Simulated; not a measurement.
# SiI2: one molecule under many settings

How do the results and run time of SiI2 respond when the settings are drawn wide?

The runs use an electronic-structure code, Gaussian basis; the settings change from run to run.

1 further run of the same task is left out (set aside as unsound or not needed).

## (1) The geometry

An earlier r2SCAN-D4 in a triple-zeta def2 set relaxation fixed the geometry. I takes a core potential in def2 sets; no spin-orbit term is included.

3 atoms, charge 0, spin multiplicity 1.

Atoms are counted from 1 here; the program's logs count them from 0.

Bond lengths: Si1–I2 2.485 Å, Si1–I3 2.485 Å. Angles: I2–Si1–I3 103.3°.

## (2) PBE/def2-mTZVP

Options: D3(BJ) dispersion, the search for lower states set to off.

File in.yaml:

```yaml
crystal:
  periodic: [false, false, false]
  atoms:
    - {symbol: Si, position_ang: [0.005119, -0.006925, -1.028344]}
    - {symbol: I, position_ang: [1.945418, -0.019893, 0.524108]}
    - {symbol: I, position_ang: [-1.950537, 0.026818, 0.504237]}
basis:
  gaussian: {orbitals: def2-mTZVP}
hamiltonian: {xc: {name: PBE}, dispersion: d3bj}
scf: {lower_state_search: off}
```

Command:

```console
> dft run in.yaml --threads 4 --pin off --events-out ev --progress --plain --max-ram 3916MiB
```

The log of the run:

```text
Functional definition: PBE
  name "PBE"
  cite "Perdew, Burke & Ernzerhof, Phys. Rev. Lett. 77, 3865 (1996) doi:10.1103/PhysRevLett.77.3865"
  parent pbe
  parameter kappa = 0.804
  parameter beta = 0.06672455060314922
  exchange = pbe_x(kappa = kappa, mu = beta*pi^2/3)
  correlation = pbe_c(beta = beta)
these checks for a lower state are left out or cut short: stability, starts, cluster_reference, orbital_swaps, neighbouring_geometries, increment
840 factors; their error is unknown
mean field evaluation 1: about -24071.1733 eV, gradient 7.9e0 eV
mean field evaluation 2: about -24071.2022 eV, gradient 8.7e0 eV
mean field evaluation 4: about -24071.3960 eV, gradient 1.8e0 eV
mean field evaluation 8: about -24071.4085 eV, gradient 3.1e-2 eV
mean field evaluation 16: about -24071.3999 eV, gradient 5.5e-6 eV
mean field -24071.39985605 eV, -884.6076285289 hartree, gradient 5.5e-6 eV, S^2 0.000000; 0 other end points of the search recorded, 0 dependent functions left out
reference -24071.39988576 eV, -884.6076296209 hartree; 32, 32 occupied and 62, 62 virtual orbitals, 840 factors
Total energy: -24071.52569658 eV, -884.6122530832 hartree
Checks for a lower state left out: stability, starts, cluster_reference, orbital_swaps, neighbouring_geometries, increment
```

Run time: 0.4 s. Hardware: 4 threads of Arm Neoverse V2, shared host.

## (3) BHLYP/def2-mTZVP

Options: finite nuclei.

in.yaml, as its differences from that of step 2:

```diff
@@ -7,4 +7,5 @@
 basis:
-  gaussian: {orbitals: def2-mTZVP}
-hamiltonian: {xc: {name: PBE}, dispersion: d3bj}
-scf: {lower_state_search: off}
+  gaussian: {orbitals: def2-mTZVP, nuclear_model: gaussian}
+hamiltonian: {xc: {name: BHLYP}}
+scf: {omitted_lower_state_checks: [starts]}
+output: {forces: true}
```

Launched as before.

The log of the run:

```text
Functional definition: BHLYP
  name "BHLYP"
  cite "Becke, J. Chem. Phys. 98, 1372 (1993) doi:10.1063/1.464304"
  cite "Becke, Phys. Rev. A 38, 3098 (1988) doi:10.1103/PhysRevA.38.3098"
  cite "Lee, Yang & Parr, Phys. Rev. B 37, 785 (1988) doi:10.1103/PhysRevB.37.785"
  parameter a = 0.5
  exchange = (1 - a)*b88_x + a*exact_x
  correlation = lyp_c
these checks for a lower state are left out or cut short: starts
849 factors; integrals over basis functions are off by at most 2.3e-4 eV
mean field evaluation 1: about -24072.6688 eV, gradient 1.2e1 eV
mean field evaluation 2: about -24072.4467 eV, gradient 1.5e1 eV
mean field evaluation 4: about -24073.2103 eV, gradient 8.0e-1 eV
mean field evaluation 8: about -24073.2751 eV, gradient 2.9e-2 eV
mean field evaluation 16: about -24073.2751 eV, gradient 1.9e-5 eV
mean field -24073.27508589 eV, -884.6765419544 hartree, gradient 1.9e-5 eV, S^2 0.000000; 0 other end points of the search recorded, 0 dependent functions left out
the calculation of the forces begins
reference -24073.27522501 eV, -884.6765470670 hartree; 32, 32 occupied and 62, 62 virtual orbitals, 849 factors
Total energy: -24073.27522501 eV, -884.6765470670 hartree
Atom 0 at     0.005119    -0.006925    -1.028344 Å, force     0.001334    -0.000910    -0.133919 eV/Å
Atom 1 at     1.945418    -0.019893     0.524108 Å, force     0.110507    -0.000880     0.067262 eV/Å
Atom 2 at    -1.950537     0.026818     0.504237 Å, force    -0.111842     0.001790     0.066657 eV/Å
Dipole moment:     0.000833    -0.001288    -0.191476 e Å
Checks for a lower state left out: starts
```

It took 1.2 s on 4 threads of Arm Neoverse V2, shared host.

Largest force 0.134 eV/Å, dipole 0.92 D.

## (4) wB97X-V/def2-TZVP

Set apart from the defaults: charge -1, multiplicity 2, restricted open-shell orbitals.

File in.yaml:

```yaml
crystal:
  periodic: [false, false, false]
  atoms:
    - {symbol: Si, position_ang: [0.005119, -0.006925, -1.028344]}
    - {symbol: I, position_ang: [1.945418, -0.019893, 0.524108]}
    - {symbol: I, position_ang: [-1.950537, 0.026818, 0.504237]}
basis:
  gaussian: {orbitals: def2-TZVP}
total_charge: -1
magnetization: {spin_polarized: false, initial_magnetization: 1}
hamiltonian: {xc: {name: wB97X-V}}
```

The command is unchanged.

The log of the run:

```text
Functional definition: wB97X-V
  name "wB97X-V"
  cite "Mardirossian & Head-Gordon, Phys. Chem. Chem. Phys. 16, 9904 (2014) doi:10.1039/C3CP54374A"
  cite "Becke, J. Chem. Phys. 107, 8554 (1997) doi:10.1063/1.475007"
  cite "Vydrov & Van Voorhis, J. Chem. Phys. 133, 244103 (2010) doi:10.1063/1.3521275"
  parameter omega = 0.3/bohr
  parameter cx = 0.167
  parameter cx1 = 0.603
  parameter cx2 = 1.194
  parameter css0 = 0.556
  parameter css1 = -0.257
  parameter cos0 = 1.219
  parameter cos1 = -1.850
  parameter b = 6.0
  parameter c = 0.01
  exchange = spin_sum(e_x_unif_sr(omega)*poly(b97_u_x, 1 - cx, cx1, cx2)) + cx*exact_x_sr(omega) + exact_x_lr(omega)
  correlation = spin_sum(e_c_pw_same_spin*poly(b97_u_same, css0, css1))
      + integral(e_c_pw_opposite_spin*poly(b97_u_opposite, cos0, cos1)) + vv10(b, c)
1030 factors; their error is unknown
196 factors; integrals over basis functions are off by at most 7.6e-5 eV
mean field evaluation 1: about -24079.5501 eV, gradient 1.5e1 eV
mean field evaluation 2: about -24079.8745 eV, gradient 1.5e1 eV
mean field evaluation 4: about -24080.2142 eV, gradient 6.4e-1 eV
mean field evaluation 8: about -24080.6048 eV, gradient 6.0e-2 eV
mean field evaluation 16: about -24079.9302 eV, gradient 1.5e1 eV
mean field -24080.60484539 eV, -884.9459056480 hartree, gradient 8.8e-5 eV, S^2 0.750000; 0 other end points of the search recorded, 0 dependent functions left out
reference -24080.60484430 eV, -884.9459056079 hartree; 33, 32 occupied and 104, 105 virtual orbitals, 1030 factors
Total energy: -24080.60484430 eV, -884.9459056079 hartree
```

Wall time 6 s (4 threads of Arm Neoverse V2, shared host); peak memory 0.61 GiB.

## (5) wB97M-V/def2-TZVPP

Options: unrestricted orbitals.

File in.yaml:

```yaml
crystal:
  periodic: [false, false, false]
  atoms:
    - {symbol: Si, position_ang: [0.005119, -0.006925, -1.028344]}
    - {symbol: I, position_ang: [1.945418, -0.019893, 0.524108]}
    - {symbol: I, position_ang: [-1.950537, 0.026818, 0.504237]}
basis:
  gaussian: {orbitals: def2-TZVPP}
magnetization: {spin_polarized: true, initial_magnetization: 0}
hamiltonian: {xc: {name: wB97M-V}}
scf: {omitted_lower_state_checks: [starts]}
output: {forces: true}
```

Launched as before.

The log of the run:

```text
Functional definition: wB97M-V
  name "wB97M-V"
  cite "Mardirossian & Head-Gordon, J. Chem. Phys. 144, 214110 (2016) doi:10.1063/1.4952647"
  cite "Becke, J. Chem. Phys. 107, 8554 (1997) doi:10.1063/1.475007"
  cite "Vydrov & Van Voorhis, J. Chem. Phys. 133, 244103 (2010) doi:10.1063/1.3521275"
  # Of w^i u^j: cxij and so on, Table III.
  parameter omega = 0.3/bohr
  parameter cx = 0.15
  parameter cx01 = 1.007
  parameter cx10 = 0.259
  parameter css00 = 0.443
  parameter css04 = -1.437
  parameter css10 = -4.535
  parameter css20 = -3.390
  parameter css43 = 4.278
  parameter cos00 = 1.000
  parameter cos10 = 1.358
  parameter cos20 = 2.924
  parameter cos21 = -8.812
  parameter cos60 = -1.390
  parameter cos61 = 9.142
  parameter b = 6.0
  parameter c = 0.01
  gx(w, u) = 1 - cx + cx01*u + cx10*w
  gss(w, u) = css00 + css04*u^4 + css10*w + css20*w^2 + css43*w^4*u^3
  gos(w, u) = cos00 + cos10*w + (cos20 + cos21*u)*w^2 + (cos60 + cos61*u)*w^6
  exchange = spin_sum(e_x_unif_sr(omega)*gx(b97_w, b97_u_x)) + cx*exact_x_sr(omega) + exact_x_lr(omega)
  correlation = spin_sum(e_c_pw_mod_same_spin*gss(b97_w, b97_u_same))
      + integral(e_c_pw_mod_opposite_spin*gos(b97_w_opposite, b97_u_opposite)) + vv10(b, c)
these checks for a lower state are left out or cut short: starts
1069 factors; their error is unknown
196 factors; integrals over basis functions are off by at most 7.6e-5 eV
mean field evaluation 1: about -24078.6632 eV, gradient 1.0e1 eV
mean field evaluation 2: about -24078.8106 eV, gradient 1.2e1 eV
mean field evaluation 4: about -24079.4972 eV, gradient 4.3e-1 eV
mean field evaluation 8: about -24079.8304 eV, gradient 7.9e-2 eV
mean field evaluation 16: about -24079.8304 eV, gradient 1.3e-4 eV
mean field -24079.83037674 eV, -884.9174444499 hartree, gradient 2.8e-5 eV, S^2 0.000000; 0 other end points of the search recorded, 0 dependent functions left out
the calculation of the forces begins
reference -24079.83041290 eV, -884.9174457787 hartree; 32, 32 occupied and 110, 110 virtual orbitals, 1069 factors
Total energy: -24079.83041290 eV, -884.9174457787 hartree
Atom 0 at     0.005119    -0.006925    -1.028344 Å, force    -0.000123     0.001030     0.154174 eV/Å
Atom 1 at     1.945418    -0.019893     0.524108 Å, force    -0.187407     0.001731    -0.078298 eV/Å
Atom 2 at    -1.950537     0.026818     0.504237 Å, force     0.187530    -0.002761    -0.075876 eV/Å
Dipole moment:     0.000889    -0.001365    -0.202969 e Å
Checks for a lower state left out: starts
```

Run time: 10 s. Hardware: 4 threads of Arm Neoverse V2, shared host; peak memory 0.68 GiB.

Largest force 0.203 eV/Å, dipole 0.97 D, ⟨S²⟩ 0.000.

## (6) All runs side by side

```csv
level,charge,multiplicity,geometry,functions,energy (eV),time
PBE/def2-mTZVP,0,1,relaxed,94,-24071.526,0.4 s
BHLYP/def2-mTZVP,0,1,relaxed,94,-24073.275,1.2 s
wB97X-V/def2-TZVP,-1,2,relaxed,137,-24080.605,6 s
wB97M-V/def2-TZVPP,0,1,relaxed,142,-24079.830,10 s
```

## (7) Results

```
                                         quantity                     value
                                             runs                         4
                                         quickest     PBE/def2-mTZVP, 0.4 s
                                          slowest  wB97M-V/def2-TZVPP, 10 s
spread of total energies, same state and geometry                    8.3 eV
                  dipole, same state and geometry            0.92 to 0.97 D
```

Run time spans a factor of 25, from PBE/def2-mTZVP to wB97M-V/def2-TZVPP. The jobs differ in tasks and options as well as level. The totals spread over 8 eV; they can't be compared across methods or bases. At the r2SCAN-D4/def2-TZVP geometry and in the same state, runs without warnings or point charges leave forces up to 0.20 eV/Å (wB97M-V/def2-TZVPP).
